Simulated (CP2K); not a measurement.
# HBS (hydrogen boron sulfide) at BLYP-D3(BJ)/DZVP-MOLOPT-SR-GTH (core potential)

What is the energy change on altering one bond length of HBS (hydrogen boron sulfide) at BLYP-D3(BJ)/DZVP-MOLOPT-SR-GTH (core potential)? 

Program for the calculation: CP2K 2026.2.

3 further runs of the same task are left out: 1 that didn't finish, 2 set aside as unsound or not needed.

**The experiment to reproduce.**

NIST CCCBDB quotes, for the gas: dipole moment 1.3 D.

The runs below are set against these values where they give the same quantity.

## 1. The molecule

The species is HBS (3 atoms), meant as a singlet with charge 0. As SMILES, `B=S`. The shape is that of a PBE0-D4/def2-TZVP optimisation.

Bond lengths: B1–S2 1.598 Å, B1–H3 1.175 Å. Angles: S2–B1–H3 180.0°.

## 2. The energy at BLYP-D3(BJ)/DZVP-MOLOPT-SR-GTH (core potential)

The input, mol.inp:

```
&FORCE_EVAL
    METHOD Quickstep
    &DFT
        BASIS_SET_FILE_NAME BASIS_MOLOPT
        POTENTIAL_FILE_NAME GTH_POTENTIALS
        CHARGE 0
        MULTIPLICITY 1
        &QS
            METHOD GPW
            EPS_DEFAULT 1.0E-10
        &END QS
        &MGRID
            CUTOFF 400
            REL_CUTOFF 50
            NGRIDS 4
        &END MGRID
        &POISSON
            PERIODIC NONE
            POISSON_SOLVER MULTIPOLE
        &END POISSON
        &SCF
            SCF_GUESS ATOMIC
            EPS_SCF 1.0E-06
            MAX_SCF 100
            ADDED_MOS 5
            &DIAGONALIZATION
                ALGORITHM STANDARD
            &END DIAGONALIZATION
            &MIXING
                METHOD DIRECT_P_MIXING
                ALPHA 0.4
            &END MIXING
        &END SCF
        &XC
            &XC_FUNCTIONAL BLYP
            &END XC_FUNCTIONAL
            &VDW_POTENTIAL
                POTENTIAL_TYPE PAIR_POTENTIAL
                &PAIR_POTENTIAL
                    TYPE DFTD3(BJ)
                    PARAMETER_FILE_NAME dftd3.dat
                    REFERENCE_FUNCTIONAL BLYP
                    R_CUTOFF 15
                &END PAIR_POTENTIAL
            &END VDW_POTENTIAL
        &END XC
        &PRINT
            &MOMENTS
                PERIODIC F
                REFERENCE COM
                MAX_MOMENT 1
            &END MOMENTS
            &MO ON
                ENERGIES T
                OCCUPATION_NUMBERS T
                NDIGITS 6
                &EACH
                    QS_SCF 0
                &END EACH
                ADD_LAST NUMERIC
            &END MO
            &HIRSHFELD OFF
            &END HIRSHFELD
        &END PRINT
    &END DFT
    &SUBSYS
        &CELL
            ABC [angstrom] 7.8 7.3 9.7
            PERIODIC NONE
        &END CELL
        &COORD
            UNIT bohr
            B     -0.0730568    -0.0275144     0.2546406
            S      0.7543220     0.2789992    -2.6329365
            H     -0.6812652    -0.2514848     2.3782770
        &END COORD
        &TOPOLOGY
            &CENTER_COORDINATES
            &END CENTER_COORDINATES
        &END TOPOLOGY
        &KIND B
            BASIS_SET DZVP-MOLOPT-SR-GTH-q3
            POTENTIAL GTH-BLYP-q3
        &END KIND
        &KIND S
            BASIS_SET DZVP-MOLOPT-SR-GTH-q6
            POTENTIAL GTH-BLYP-q6
        &END KIND
        &KIND H
            BASIS_SET DZVP-MOLOPT-SR-GTH-q1
            POTENTIAL GTH-BLYP-q1
        &END KIND
    &END SUBSYS
&END FORCE_EVAL
&GLOBAL
    PROJECT_NAME mol
    RUN_TYPE ENERGY
    PRINT_LEVEL MEDIUM
&END GLOBAL
```

Launch:

```sh
$ OMP_NUM_THREADS=1 cp2k.psmp -i mol.inp > mol.out 2>&1
```

What it wrote:

```text
CP2K| version string:                                       CP2K version 2026.2
[...]
 GLOBAL| Method name                                                        CP2K
[...]
 GLOBAL| Run type                                                         ENERGY
[...]
 DFT| Spin restricted Kohn-Sham (RKS) calculation                            RKS
 DFT| Multiplicity                                                             1
[...]
 DFT| Charge                                                                   0
[...]
 FUNCTIONAL| BECKE88:
 FUNCTIONAL| LYP:
[...]
 QS| Method:                                                                 GPW
[...]
 QS| Density cutoff [a.u.]:                                                200.0
[...]
 QS| Relative density cutoff [a.u.]:                                        25.0
[...]
                             - Atoms:                                          3
[...]
                             - Spherical basis functions:                     31
[...]
 Number of electrons:                                                         10
[...]
     1 P_Mix/Diag. 0.40E+00    0.5     1.11890018       -13.2812463191 -1.33E+01
[...]
    14 DIIS/Diag.  0.92E-06    0.5     0.00000068       -13.5554756127 -2.28E-12
  *** SCF run converged in    14 steps ***
[...]
  Overlap energy of the core charge distribution:               0.00000546714390
  Self energy of the core charge distribution:                -31.57687473398721
  Core Hamiltonian energy:                                      7.82357195566058
  Hartree energy:                                              13.73949494314011
  Exchange-correlation energy:                                 -3.53831715695378
  Dispersion energy:                                           -0.00335608769652
  Total energy:                                               -13.55547561269292
[...]
                     Mulliken Population Analysis
 #  Atom  Element  Kind  Atomic population                           Net charge
       1     B        1          3.164111                             -0.164111
       2     S        2          5.904375                              0.095625
       3     H        3          0.931514                              0.068486
 # Total charge                             10.000000                 -0.000000
[...]
  Dipole moment [Debye]
    X= -0.2862402E+00 Y= -0.1068320E+00 Z=  0.9863835E+00  Total=      1.0326175
 ENERGY| Total FORCE_EVAL ( QS ) energy [hartree]            -13.555475612692923
[...]
```

Wall time 7.8 s (1 thread of Arm Neoverse V1, shared host); peak memory 0.52 GiB.

## 3. The distorted shape, same level

The input, run.inp:

```
&GLOBAL
    PROJECT_NAME run
    RUN_TYPE ENERGY
    PRINT_LEVEL MEDIUM
&END GLOBAL
&FORCE_EVAL
    METHOD QS
    &DFT
        BASIS_SET_FILE_NAME BASIS_MOLOPT
        POTENTIAL_FILE_NAME GTH_POTENTIALS
        CHARGE 0
        MULTIPLICITY 1
        &QS
            METHOD GPW
            EPS_DEFAULT 1.0E-10
        &END QS
        # plane-wave cutoff in Ry
        &MGRID
            CUTOFF 400
            REL_CUTOFF 50
            NGRIDS 4
        &END MGRID
        # cluster boundary conditions
        &POISSON
            PERIODIC NONE
            POISSON_SOLVER MULTIPOLE
        &END POISSON
        &SCF
            SCF_GUESS ATOMIC
            EPS_SCF 1.0E-06
            MAX_SCF 30
            &OT ON
                MINIMIZER DIIS
                PRECONDITIONER FULL_SINGLE_INVERSE
            &END OT
            &OUTER_SCF
                EPS_SCF 1.0E-06
                MAX_SCF 5
            &END OUTER_SCF
        &END SCF
        # exchange and correlation
        &XC
            &XC_FUNCTIONAL BLYP
            &END XC_FUNCTIONAL
            &VDW_POTENTIAL
                POTENTIAL_TYPE PAIR_POTENTIAL
                &PAIR_POTENTIAL
                    TYPE DFTD3(BJ)
                    PARAMETER_FILE_NAME dftd3.dat
                    REFERENCE_FUNCTIONAL BLYP
                    R_CUTOFF 15
                &END PAIR_POTENTIAL
            &END VDW_POTENTIAL
        &END XC
        &PRINT
            &MOMENTS
                PERIODIC F
                REFERENCE COM
                MAX_MOMENT 1
            &END MOMENTS
            &MO_CUBES
                NLUMO 5
                NHOMO -1
                WRITE_CUBE F
            &END MO_CUBES
            &HIRSHFELD OFF
            &END HIRSHFELD
        &END PRINT
    &END DFT
    &SUBSYS
        # box in angstrom
        &CELL
            ABC [angstrom] 7.8 7.3 9.8
            PERIODIC NONE
        &END CELL
        &COORD
            B      0.009618     0.003218    -0.033820
            S      0.447448     0.165418    -1.561860
            H     -0.360510    -0.133080     1.258530
        &END COORD
        &TOPOLOGY
            &CENTER_COORDINATES
            &END CENTER_COORDINATES
        &END TOPOLOGY
        &KIND B
            BASIS_SET DZVP-MOLOPT-SR-GTH-q3
            POTENTIAL GTH-BLYP-q3
        &END KIND
        &KIND S
            BASIS_SET DZVP-MOLOPT-SR-GTH-q6
            POTENTIAL GTH-BLYP-q6
        &END KIND
        &KIND H
            BASIS_SET DZVP-MOLOPT-SR-GTH-q1
            POTENTIAL GTH-BLYP-q1
        &END KIND
    &END SUBSYS
&END FORCE_EVAL
```

Launch:

```sh
$ OMP_NUM_THREADS=1 cp2k.psmp -i run.inp -o run.out
```

What it wrote:

```text
CP2K| version string:                                       CP2K version 2026.2
[...]
 GLOBAL| Method name                                                        CP2K
[...]
 GLOBAL| Run type                                                         ENERGY
[...]
 DFT| Spin restricted Kohn-Sham (RKS) calculation                            RKS
 DFT| Multiplicity                                                             1
[...]
 DFT| Charge                                                                   0
[...]
 FUNCTIONAL| BECKE88:
 FUNCTIONAL| LYP:
[...]
 QS| Method:                                                                 GPW
[...]
 QS| Density cutoff [a.u.]:                                                200.0
[...]
 QS| Relative density cutoff [a.u.]:                                        25.0
[...]
                             - Atoms:                                          3
[...]
                             - Spherical basis functions:                     31
[...]
 Number of electrons:                                                         10
[...]
     1 OT DIIS     0.80E-01    0.5     0.28908392       -12.8559181096 -1.29E+01
[...]
    20 OT DIIS     0.80E-01    0.5     0.00000065       -13.5431229201 -5.54E-11
  *** SCF run converged in    20 steps ***
[...]
  Overlap energy of the core charge distribution:               0.00000257579300
  Self energy of the core charge distribution:                -31.57687473398721
  Core Hamiltonian energy:                                      7.71453657471241
  Hartree energy:                                              13.81813644125941
  Exchange-correlation energy:                                 -3.49553940783562
  Dispersion energy:                                           -0.00338437002070
  Total energy:                                               -13.54312292007870
[...]
                     Mulliken Population Analysis
 #  Atom  Element  Kind  Atomic population                           Net charge
       1     B        1          3.219568                             -0.219568
       2     S        2          5.900450                              0.099550
       3     H        3          0.879982                              0.120018
 # Total charge                             10.000000                 -0.000000
[...]
  Dipole moment [Debye]
    X= -0.2756862E+00 Y= -0.1026244E+00 Z=  0.9492249E+00  Total=      0.9937618
[...]
 HOMO - LUMO gap [eV] :    5.268557
 ENERGY| Total FORCE_EVAL ( QS ) energy [hartree]            -13.543122920078702
[...]
```

Wall time 11 s (1 thread of Arm Neoverse V1, shared host); peak memory 0.52 GiB.

## 4. Results

At BLYP-D3(BJ)/DZVP-MOLOPT-SR-GTH (core potential):

| quantity | value |
| --- | --- |
| first shape: total energy | -13.55548 Eh |
| first shape: dipole moment | 1.03 D |
| first shape: HOMO energy | -6.87 eV |
| first shape: LUMO energy | -1.63 eV |
| first shape: HOMO–LUMO gap | 5.24 eV |
| first shape: dispersion energy | -8.81 kJ/mol |
| distorted shape: total energy | -13.54312 Eh |
| distorted shape: dipole moment | 0.99 D |
| distorted shape: HOMO energy | -6.90 eV |
| distorted shape: LUMO energy | -1.64 eV |
| distorted shape: HOMO–LUMO gap | 5.27 eV |
| distorted shape: dispersion energy | -8.89 kJ/mol |
| energy change with the B1–H3 bond stretched from 1.175 to 1.351 Å | 0.336 eV |

With the B1–H3 bond stretched from 1.175 to 1.351 Å the energy rises by 0.34 eV (32.4 kJ/mol). The first shape isn't relaxed at this level, so the change isn't measured from a minimum. The measured dipole moment is 1.30 D (NIST CCCBDB); the computed value is 0.27 D (21 %) too low.
